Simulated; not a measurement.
With r²SCAN (plane waves, PAW), TiAl in the L1₀ or tetragonal B2 structure (P4/mmm) relaxes to a = 2.810 Å, c = 4.066 Å. Al has 12 nearest neighbours from 2.81 Å (cuboctahedral); Ti has 12 nearest neighbours from 2.81 Å (cuboctahedral). Its formation energy from the elements is -0.45 eV/atom, with no fitted shifts.

Electronic character: metallic (no gap).

The bulk modulus is 121 GPa. Bader charges are Al -0.77, Ti +0.77 e.

Measured, for comparison: c (Å) 4.077 [temperature not stated; as given in Rajendra R. Zope, Y. Mishin, Physical review. B, Condensed matter (2003), arXiv:cond-mat/0306298] against 4.066; ΔH_f (eV/atom) -0.38 [temperature not stated; as given in Rajendra R. Zope, Y. Mishin, Physical review. B, Condensed matter (2003), arXiv:cond-mat/0306298] against -0.45. The calculation is for a static lattice.

Symmetry was held in the r²SCAN relaxation. No spin polarisation was allowed. Axis ratios of metals converge slowly with the k-mesh, so a and c are less sure than the volume. The references are the lowest solids computed at this level, not always the standard phases.

Potentials: the later of the program's two PAW sets.
